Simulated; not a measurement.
In DFT-LDA with PAW potentials, SnS2 in the CdI2 type structure (P-3m1) relaxes to a = 3.632 Å, c = 5.701 Å. Sn has 6 nearest neighbours from 2.56 Å (octahedral); S has 3 nearest neighbours from 2.56 Å (trigonal pyramidal). Its formation energy from the elements is -428 meV/atom, with no fitted shifts.

It is gapped at this level: 1.02 eV (indirect). The screened hybrid HSE06 puts the gap at 2.08 eV. Gap from LDA with spin–orbit coupling: 1.02 eV. The electron mass is 0.22, 0.36, 0.72 mₑ (principal values). The hole mass is 0.22, 3.9, 7.1 mₑ (principal values).

The bulk modulus is 27.5 GPa. The relaxed-ion elastic constants in GPa are C11 = 134, C12 = 37.1, C13 = 16.7, C14 = -1.0, C33 = 29.7, C44 = 11.5. The elastic constants imply a Debye temperature near 266 K. Perturbation theory gives ε∞ = 9.43 (xx = yy), 7.88 (zz). Born charges are Sn +3.99, S -1.99 e. Bader charges are Sn +1.45, S -0.73 e.

Measured, for comparison: gap (eV) 2.18 [indirect; temperature not stated; as given in Joseph M. Gonzalez, Ivan I. Oleynik, Physical review. B. (2016), arXiv:1609.04381] against 1.02 (1.02 with spin–orbit coupling); HSE06 2.08; a (Å) 3.646 [room temperature; as given in arXiv:1803.05430] against 3.632; c (Å) 5.893 [room temperature; as given in arXiv:1803.05430] against 5.701. The calculation is for a static lattice.

The cell was relaxed with LDA under the symmetry of its start. A crystal of weakly bound layers computed without a dispersion correction: the cell and the soft elastic constants depend strongly on that. The references are the lowest solids computed at this level, not always the standard phases. Spin–orbit coupling is left out wherever it is not named.

Potentials: the later of the program's two PAW sets.
